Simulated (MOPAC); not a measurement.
MOPAC input (AM1):

```
AM1 FORCE THERMO(298,298) PRECISE LET CHARGE=-1 GEO-OK AUX(PRECISION=9) THREADS=1
C3H3

C    -0.00009848 1   -0.03618628 1    0.09746451 1
C    -0.00021086 1   -0.15943339 1    1.31012752 1
C     0.00001454 1    0.09973822 1   -1.23988768 1
H    -0.00028787 1   -0.26514495 1    2.35222312 1
H     0.92786881 1    0.15400863 1   -1.80641800 1
H    -0.92776045 1    0.16055796 1   -1.80593167 1
```

Output:

```
 *******************************************************************************
 **                                                                           **
 **                              MOPAC v23.2.5                                **
 **                                                                           **
 *******************************************************************************
 ** MOPAC's Digital Object Identifier: https://doi.org/10.5281/zenodo.6511958 **
 **                                                                           **
 ** Please cite the open-source release paper for use of this MOPAC version:  **
 ** J. E. Moussa and J. J. P. Stewart (2026)                                  **
 ** MOPAC: An open-source semiempirical molecular orbital program             **
 ** J. Open Source Softw., 11(119), 8025, https://doi.org/10.21105/joss.08025 **
 *******************************************************************************

                              AM1 CALCULATION RESULTS

 *******************************************************************************
 *  AM1        - The AM1 Hamiltonian to be used
 *  GEO-OK     - OVERRIDE INTERATOMIC DISTANCE AND OTHER SAFETY CHECKS
 *
 *
 *
 *                 CHARGE ON SYSTEM = -1
 *
 *
 *
 *  LET        - OVERRIDE SOME SAFETY CHECKS
 *  PRECISE    - TIGHTER CRITERIA TO BE USED
 *  FORCE      - FORCE CALCULATION SPECIFIED
 *  AUX        - OUTPUT AUXILIARY INFORMATION
 *  THERMO     - THERMODYNAMIC QUANTITIES TO BE CALCULATED
 *******************************************************************************
AM1 FORCE THERMO(298,298) PRECISE LET CHARGE=-1 GEO-OK AUX(PRECISION=9) THREADS=1
 C3H3

   ATOM   CHEMICAL          X               Y               Z
  NUMBER   SYMBOL      (ANGSTROMS)     (ANGSTROMS)     (ANGSTROMS)

     1       C         -0.00009848  *  -0.03618628  *   0.09746451  *
     2       C         -0.00021086  *  -0.15943339  *   1.31012752  *
     3       C          0.00001454  *   0.09973822  *  -1.23988768  *
     4       H         -0.00028787  *  -0.26514495  *   2.35222312  *
     5       H          0.92786881  *   0.15400863  *  -1.80641800  *
     6       H         -0.92776045  *   0.16055796  *  -1.80593167  *

          CARTESIAN COORDINATES

    NO.       ATOM           X           Y           Z

     1         C         -0.0001     -0.0362      0.0975
     2         C         -0.0002     -0.1594      1.3101
     3         C          0.0000      0.0997     -1.2399
     4         H         -0.0003     -0.2651      2.3522
     5         H          0.9279      0.1540     -1.8064
     6         H         -0.9278      0.1606     -1.8059

  H: (AM1): M.J.S. DEWAR ET AL, J. AM. CHEM. SOC. 107 3902-3909 (1985)
  C: (AM1): M.J.S. DEWAR ET AL, J. AM. CHEM. SOC. 107 3902-3909 (1985)

           Empirical Formula: C3 H3  =     6 atoms

[...]
 TRAVEL (Ang.)       0.1960         C 3 -- H 5         +19.4% ( 58.9%)     69.1%
 REDUCED MASS        1.3619         C 3 -- H 6         +19.4% ( 58.9%)     69.1%
 EFFECTIVE MASS      7.7347         C 1 -- C 2         +17.9% ( 56.6%)    100.0%
 FORCE CONSTANT      1.3340

 VIBRATION          8    2A1         ATOM PAIR     ENERGY CONTRIBUTION    RADIAL
 FREQUENCY          1452.17         C 3 -- H 5         +31.0% ( 72.2%)      5.7%
 TRANSITION DIPOLE   0.5150         C 3 -- H 6         +31.0% ( 72.2%)      5.7%
 TRAVEL (Ang.)       0.1484         C 1 -- C 3         +24.1% ( 63.6%)    100.0%
 REDUCED MASS        2.1076         C 1 -- C 2          +7.0% ( 34.2%)    100.0%
 EFFECTIVE MASS      6.7988
 FORCE CONSTANT      2.6186

 VIBRATION          9    3A1         ATOM PAIR     ENERGY CONTRIBUTION    RADIAL
 FREQUENCY          2314.91         C 1 -- C 2         +56.3% ( 95.2%)    100.0%
 TRANSITION DIPOLE   4.8540         C 1 -- C 3         +33.8% ( 73.8%)    100.0%
 TRAVEL (Ang.)       0.0703         C 2 -- H 4          +7.6% ( 35.1%)    100.0%
 REDUCED MASS        5.8915         C 3 -- H 6          +1.1% ( 13.3%)     26.3%
 EFFECTIVE MASS     11.7999
 FORCE CONSTANT     18.6013

 VIBRATION         10    4B2         ATOM PAIR     ENERGY CONTRIBUTION    RADIAL
 FREQUENCY          3205.22         C 3 -- H 5         +49.5% ( 72.4%)     98.2%
 TRANSITION DIPOLE   0.2972         C 3 -- H 6         +49.5% ( 72.4%)     98.2%
 TRAVEL (Ang.)       0.2012         C 1 -- C 3          +1.0% ( 10.4%)      0.0%
 REDUCED MASS        0.5195
 EFFECTIVE MASS      1.5388
 FORCE CONSTANT      3.1447

 VIBRATION         11    4A1         ATOM PAIR     ENERGY CONTRIBUTION    RADIAL
 FREQUENCY          3254.45         C 3 -- H 5         +49.7% ( 69.3%)     96.7%
 TRANSITION DIPOLE   0.0736         C 3 -- H 6         +49.7% ( 69.3%)     96.7%
 TRAVEL (Ang.)       0.2071         C 1 -- C 3          +0.6% (  7.8%)    100.0%
 REDUCED MASS        0.4830
 EFFECTIVE MASS      1.2348
 FORCE CONSTANT      3.0142

 VIBRATION         12    5A1         ATOM PAIR     ENERGY CONTRIBUTION    RADIAL
 FREQUENCY          3537.90         C 2 -- H 4         +96.6% ( 99.8%)    100.0%
 TRANSITION DIPOLE   1.0094         C 1 -- C 2          +3.3% ( 18.4%)    100.0%
 TRAVEL (Ang.)       0.1428
 REDUCED MASS        0.9351
 EFFECTIVE MASS      1.7470
 FORCE CONSTANT      6.8963

      SYMMETRY NUMBER FOR POINT-GROUP C2v =  2

          SYSTEM IS A GROUND STATE

 C3H3

          MOLECULE IS NOT LINEAR

          THERE ARE 12 GENUINE VIBRATIONS IN THIS SYSTEM
          THIS THERMODYNAMICS CALCULATION IS LIMITED TO
          MOLECULES WHICH HAVE NO INTERNAL ROTATIONS

                    CALCULATED THERMODYNAMIC PROPERTIES
                                          *
   TEMP. (K)   PARTITION FUNCTION   H.O.F.    ENTHALPY  HEAT CAPACITY ENTROPY
                                   KCAL/MOL   CAL/MOLE    CAL/K/MOL  CAL/K/MOL

 298.00  VIB.     0.1560D+01                   654.3963     6.1412     3.0800
         ROT.     0.2651D+04                   888.2803     2.9808    18.6452
         INT.     0.4136D+04                  1542.6766     9.1220    21.7252
         TRA.     0.2360D+27                  1480.4672     4.9680    36.9133
         TOT.                       64.435    3023.1438    14.0900    58.6385

   *: NOTE: HEATS OF FORMATION ARE RELATIVE TO THE
            ELEMENTS IN THEIR STANDARD STATE AT 298K
              (=  Standard Enthalpy of Formation).

            Hvib:  Zero-point energy is not included.
                   frequencies of less than zero cm-1 are not included.
            Hrot = (3/2)RT
            Htra = (3/2)RT + pV = (5/2)RT

            Heat capacity is Cp, not Cv

          For more information, see: HTTP://OpenMOPAC.net/Manual/thermochemistry.html

           FORCE CONSTANT IN CARTESIAN COORDINATES (Millidynes/A)

    ATOM   CHEMICAL       X               Y               Z
   NUMBER   SYMBOL  FORCE CONSTANT  FORCE CONSTANT  FORCE CONSTANT

      1       C       25.495795        1.709149        1.158218
      2       C       22.914644        0.954716        0.465925
      3       C       13.253554        8.105880        1.365419
      4       H        6.812623        0.312063        0.136573
      5       H        2.194708        4.155766        0.313312
      6       H        2.194747        4.155703        0.313335

 **********************
 *                    *
 * JOB ENDED NORMALLY *
 *                    *
 **********************

 == MOPAC DONE ==
```

The dipole moment of an ion depends on the origin.
